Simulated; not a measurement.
C2H2Cl2, singlet: a pair in one relaxed arrangement.

in.yaml

```yaml
crystal:
  periodic: [false, false, false]
  atoms:
    - {symbol: C, position_ang: [-0.521880, 0.136605, -1.352079]}
    - {symbol: C, position_ang: [0.658242, -0.064663, -1.292762]}
    - {symbol: H, position_ang: [-1.570339, 0.315738, -1.409098]}
    - {symbol: H, position_ang: [1.707174, -0.243564, -1.244483]}
    - {symbol: Cl, position_ang: [-0.085916, -0.044801, 1.652003]}
    - {symbol: Cl, position_ang: [-0.187281, -0.099315, 3.646320]}
basis:
  gaussian: {orbitals: "def2-TZVPPD.json"}
hamiltonian: {xc: {name: B97M-V}}
```

The basis file named in the input lies beside it (Basis Set Exchange, JSON).

Launched with

```bash
dft run in.yaml --threads 4 --pin off --events-out ev --progress --plain --max-ram 9574MiB
```

Output of the program:

```
Functional definition: B97M-V
  name "B97M-V"
  cite "Mardirossian & Head-Gordon, J. Chem. Phys. 142, 074111 (2015) doi:10.1063/1.4907719"
  cite "Becke, J. Chem. Phys. 107, 8554 (1997) doi:10.1063/1.475007"
  cite "Vydrov & Van Voorhis, J. Chem. Phys. 133, 244103 (2010) doi:10.1063/1.3521275"
  # Of w^i u^j: cxij and so on, Table III.
  parameter cx00 = 1.000
  parameter cx01 = 1.308
  parameter cx02 = 1.901
  parameter cx10 = 0.416
  parameter cx11 = 3.070
  parameter css00 = 1.000
  parameter css02 = -1.855
  parameter css10 = -5.668
  parameter css32 = -20.497
  parameter css42 = -20.364
  parameter cos00 = 1.000
  parameter cos01 = 1.573
  parameter cos03 = -6.298
  parameter cos10 = 2.535
  parameter cos32 = -6.427
  parameter b = 6.0
  parameter c = 0.01
  gx(w, u) = cx00 + cx01*u + cx02*u^2 + (cx10 + cx11*u)*w
  gss(w, u) = css00 + css02*u^2 + css10*w + (css32*w^3 + css42*w^4)*u^2
  gos(w, u) = cos00 + cos01*u + cos03*u^3 + cos10*w + cos32*w^3*u^2
  exchange = spin_sum(e_x_unif_s*gx(b97_w, b97_u_x))
  correlation = spin_sum(e_c_pw_mod_same_spin*gss(b97_w, b97_u_same))
      + integral(e_c_pw_mod_opposite_spin*gos(b97_w_opposite, b97_u_opposite)) + vv10(b, c)
1114 factors; their error is unknown
mean field evaluation 1: about -27138.8386 eV, gradient 4.5e1 eV
mean field evaluation 2: about -27115.6903 eV, gradient 8.7e1 eV
mean field evaluation 4: about -27143.6673 eV, gradient 7.3e0 eV
mean field evaluation 8: about -27143.7899 eV, gradient 8.0e-2 eV
mean field evaluation 16: about -27143.7673 eV, gradient 8.1e-5 eV
mean field -27143.76727960 eV, -997.5150488191 hartree, gradient 2.0e-5 eV, S^2 0.000000; 0 other end points of the search recorded, 0 dependent functions left out
reference -27143.76737025 eV, -997.5150521504 hartree; 24, 24 occupied and 186, 186 virtual orbitals, 1114 factors
Total energy: -27143.76737025 eV, -997.5150521504 hartree
```

The lines “mean field evaluation” count trial sets of orbitals through the whole run, from several starts and some on an approximate energy, so they need not fall steadily or lie above the final value.

Hardware: 4 CPU threads of an Arm Neoverse V1, shared host. Wall time about 4.6 s.
